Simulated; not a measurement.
Spinel ZnGa₂O₄, treated with LDA (plane waves, PAW).

Settings: plane-wave cutoff 520 eV, 8×8×8 k mesh, Fermi–Dirac smearing 0.01 eV, scalar-relativistic PAW data made under PBE.

Energies at three volumes about the minimum:

```csv
V (Å³/atom),E − E_lowest (meV/atom)
9.815,2.66
10.015,0.00
10.216,2.47
```

Question: Fit a parabola by hand: where is the minimum, what lattice constant follows, and what is the bulk modulus?

Answer: Slopes: (0.00 − 2.66)/(10.015 − 9.815) = -13.300 and (2.47 − 0.00)/(10.216 − 10.015) = 12.289 meV/Å³. Curvature E″ = 2 × (12.289 − (-13.300))/(10.216 − 9.815) = 127.626 meV/Å⁶. From the middle of the first interval, the slope vanishes at V0 = 9.9150 − (-13.300)/127.626 = 10.019 Å³/atom. B = V0 E″ = 10.019 × 127.626 meV/Å³ × 0.1602 GPa per meV/Å³ = 205 GPa. With 56 atoms in the cube, a = (56 × 10.019)^(1/3) = 8.248 Å. The full Birch–Murnaghan fit to all volumes gives V0 = 10.015 Å³/atom and B0 = 205 GPa.

Shape and atoms are relaxed at each volume.

Measured, for comparison: lattice constant a 8.336 Å (temperature not stated, not corrected to a static lattice; as tabulated in Errandonea et al. (2009), arXiv:1005.0264).

Note: the bulk modulus comes from volumes at which shape and atoms were relaxed.
